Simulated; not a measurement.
In PBEsol in a plane-wave PAW code, Ir in the fcc (Cu type) structure (Fm-3m) relaxes to a = 3.830 Å. Ir has 12 nearest neighbours from 2.71 Å (cuboctahedral).

Electronic character: metallic (no gap).

Measured, for comparison: a (Å) 3.831 [static lattice; 0 K; as given in Daniel Mejia-Rodriguez, S. B. Trickey, Physical review. B. (2018), arXiv:1807.09216] against 3.830. The calculation is for a static lattice.

Symmetry was held in the PBEsol relaxation. No spin polarisation was allowed. Spin–orbit coupling is left out wherever it is not named.

Potentials: the earlier of the program's two PAW sets. The files were generated under PBE; for other functionals the program regenerates the frozen cores, and for LDA and PBEsol the local potential too.
